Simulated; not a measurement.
**BH3+ (quartet): inputs that go wrong**

3 inputs are run for BH3+ (quartet) as typed; the log has to tell whether the result can be used and what must change.

Program: an electronic-structure code, Gaussian basis. Level of theory: the settings change from run to run. These are calculated values, not measurements.

29 further runs of the same task are left out: 6 for a known fault of the program, 9 that didn't finish, 14 set aside as unsound or not needed.

## 1. What is computed

The geometry is a PBE0/def2-TZVP stationary point (not a proven minimum) of the parent state, kept for this charge and spin.

4 atoms, charge 1, spin multiplicity 4.

Atoms are counted from 1 here; the program's logs count them from 0.

Bond lengths: B1–H2 1.281 Å, B1–H3 1.186 Å, B1–H4 1.281 Å. Angles: H2–B1–H3 117.7°, H2–B1–H4 49.8°, H3–B1–H4 117.7°.

Geometry (Å):

```xyz
4

B    -0.1149    0.0000    0.0891
H     0.3114    0.5391   -0.9919
H     0.6095    0.0000    1.0286
H     0.3113   -0.5391   -0.9919
```

## 2. Attempt 1

Input file in.yaml:

```yaml
crystal:
  periodic: [false, false, false]
  atoms:
    - {symbol: B, position_ang: [-0.114887, 0.000009, 0.089052]}
    - {symbol: H, position_ang: [0.311423, 0.539087, -0.991887]}
    - {symbol: H, position_ang: [0.609492, -0.000048, 1.028622]}
    - {symbol: H, position_ang: [0.311340, -0.539134, -0.991888]}
basis:
  gaussian: {orbitals: cc-pVDZ}
total_charge: 1
magnetization: {spin_polarized: false, initial_magnetization: 3}
correlation: {active_space: {window: {electrons: 6, orbitals: 5}}}
scf: {lower_state_search: full}
```

On the command line:

```
$ dft run in.yaml --threads 1 --pin off --events-out ev --progress --plain --max-ram 2393MiB
```

The program printed:

```text
Functional definition: HF
  name "HF"
  cite "Fock, Z. Phys. 61, 126 (1930) doi:10.1007/BF01340294"
  parent pbe
  exchange = exact_x
  correlation = 0
261 factors; integrals over basis functions are off by at most 1.3e-3 eV
mean field evaluation 1: about -700.5141 eV, gradient 1.0e1 eV
mean field evaluation 2: about -700.5154 eV, gradient 1.0e1 eV
mean field evaluation 4: about -701.7705 eV, gradient 1.6e0 eV
mean field evaluation 8: about -701.8584 eV, gradient 9.5e-4 eV
mean field evaluation 16: about -673.9286 eV, gradient 3.5e1 eV
mean field evaluation 32: about -701.7073 eV, gradient 2.3e0 eV
mean field -701.85842090 eV, -25.7928212314 hartree, gradient 1.3e-6 eV, S^2 3.750000; 4 other end points of the search recorded, 0 dependent functions left out
reference -701.85842090 eV, -25.7928212314 hartree; 5, 2 occupied and 24, 27 virtual orbitals, 261 factors
Error: 6 electrons in 5 orbitals form no window around the highest filled level of the reference
```

Run time: 0.18 s. Hardware: 1 thread of Intel Xeon Platinum 8259CL at 2.50GHz, shared host.

**Diagnosis.** The run stopped with an error. The active window can't be built from these electrons and orbitals. Fix: choose counts that fit the spin, the electrons and the basis.

## 3. Attempt 2

Input file in.yaml:

```yaml
crystal:
  periodic: [false, false, false]
  atoms:
    - {symbol: B, position_ang: [-0.060798, 0.000005, 0.047126]}
    - {symbol: H, position_ang: [0.164805, 0.285285, -0.524907]}
    - {symbol: H, position_ang: [0.322543, -0.000025, 0.544347]}
    - {symbol: H, position_ang: [0.164761, -0.285310, -0.524907]}
basis:
  gaussian: {orbitals: cc-pVDZ}
total_charge: 1
magnetization: {spin_polarized: false, initial_magnetization: 3}
correlation: {method: ccsdt, electrons: outside_noble_gas}
```

The command is unchanged.

The program printed:

```text
Functional definition: HF
  name "HF"
  cite "Fock, Z. Phys. 61, 126 (1930) doi:10.1007/BF01340294"
  parent pbe
  exchange = exact_x
  correlation = 0
474 factors; integrals over basis functions are off by at most 2.1e-7 eV
mean field evaluation 1: about -663.2080 eV, gradient 1.6e1 eV
mean field evaluation 2: about -663.2098 eV, gradient 1.6e1 eV
mean field evaluation 4: about -665.2209 eV, gradient 1.0e0 eV
mean field evaluation 8: about -665.2282 eV, gradient 1.2e-5 eV
mean field evaluation 16: about -665.2263 eV, gradient 4.2e-2 eV
mean field -665.22818567 eV, -24.4466849155 hartree, gradient 1.6e-6 eV, S^2 3.750000; 0 other end points of the search recorded, 0 dependent functions left out
1 core orbitals not correlated: weight in the atoms' cores, before any rotation towards them, 1.000 or more for the frozen orbitals, at most 0.000 for the correlated occupied ones
reference -665.22818567 eV, -24.4466849155 hartree; 4, 1 occupied and 24, 27 virtual orbitals, 474 factors
second order -1.26201775 eV of doubles, -0.04074498 eV of singles
cycle   1  -1.52554501 eV  change   -2.2e-1 eV  update   2.5e-2
cycle   2  -1.60334112 eV  change   -7.8e-2 eV  update   9.6e-3
cycle   3  -1.60809410 eV  change   -4.8e-3 eV  update   3.9e-3
cycle   4  -1.60818781 eV  change   -9.4e-5 eV  update   1.2e-3
cycle   5  -1.60815623 eV  change    3.2e-5 eV  update   3.4e-4
cycle   6  -1.60825733 eV  change   -1.0e-4 eV  update   7.6e-5
cycle   7  -1.60825681 eV  change    5.1e-7 eV  update   1.7e-5
cycle   8  -1.60824904 eV  change    7.8e-6 eV  update   4.3e-6
cycle   9  -1.60824992 eV  change   -8.8e-7 eV  update   1.1e-6
cycle  10  -1.60825015 eV  change   -2.3e-7 eV  update   2.6e-7
Total energy: -666.83643582 eV, -24.5057870183 hartree
```

It took 1.3 s on 1 thread of Intel Xeon Platinum 8259CL at 2.50GHz, shared host.

Diagnosis: The run converged, which proves nothing about the input. The coordinates are scaled by the bohr-ångström factor. The shortest distance is 0.57 Å, against 1.08 Å in the geometry of step 1. Its energy belongs to another geometry. Fix: restore the coordinates in ångström.

## 4. Attempt 3

Input file in.yaml:

```yaml
crystal:
  periodic: [false, false, false]
  atoms:
    - {symbol: B, position_ang: [-0.114887, 0.000009, 0.089052]}
    - {symbol: H, position_ang: [0.311423, 0.539087, -0.991887]}
    - {symbol: H, position_ang: [0.609492, -0.000048, 1.028622]}
    - {symbol: H, position_ang: [0.311340, -0.539134, -0.991888]}
basis:
  gaussian: {orbitals: cc-pVDZ, point_charges: [{charge: 0.50, position_ang: [5.574, -0.962, 0.009]}]}
total_charge: 1
magnetization: {spin_polarized: false, initial_magnetization: 3}
correlation: {method: sc_nevpt2, electrons: all, active_space: {window: {electrons: 5, orbitals: 5}, states: [{multiplicity: 4, weights: [1, 1, 1, 1, 1, 1, 1, 1, 1, 1, 1, 1, 1, 1, 1, 1, 1, 1, 1, 1, 1, 1, 1, 1, 1, 1, 1, 1, 1, 1]}]}}
```

Same command.

The program printed:

```text
Functional definition: HF
  name "HF"
  cite "Fock, Z. Phys. 61, 126 (1930) doi:10.1007/BF01340294"
  parent pbe
  exchange = exact_x
  correlation = 0
529 factors; integrals over basis functions are off by at most 2.0e-7 eV
mean field evaluation 1: about -699.1760 eV, gradient 1.0e1 eV
mean field evaluation 2: about -699.1773 eV, gradient 1.0e1 eV
mean field evaluation 4: about -700.4233 eV, gradient 1.6e0 eV
mean field evaluation 8: about -700.5113 eV, gradient 9.8e-4 eV
mean field -700.51128048 eV, -25.7433147342 hartree, gradient 1.3e-6 eV, S^2 3.750000; 0 other end points of the search recorded, 0 dependent functions left out
reference -700.51128048 eV, -25.7433147342 hartree; 5, 2 occupied and 24, 27 virtual orbitals, 529 factors
Error: 30 states are sought, and the space of determinants holds 24 states of this symmetry and spin
```

Wall time 0.21 s (1 thread of Intel Xeon Platinum 8259CL at 2.50GHz, shared host).

What is wrong: The run stopped with an error. The list of states asked for (weights, spin or count) can't be met. Cure: mend what the message names.

## 5. How the runs ended

```
attempt                  level                ended                                                               cause    time
      1    CASSCF(6,5)/cc-pVDZ  stopped by an error  the active window can't be built from these electrons and orbitals  0.18 s
      2  CCSDT on ROHF/cc-pVDZ            converged              the coordinates are scaled by the bohr-ångström factor   1.3 s
      3    NEVPT2(5,5)/cc-pVDZ  stopped by an error  the list of states asked for (weights, spin or count) can't be met  0.21 s
```

2 stopped by an error, 1 converged. The input that converges on a wrong geometry or spin is the dangerous one: no error points at it, so geometry and ⟨S²⟩ have to be checked.
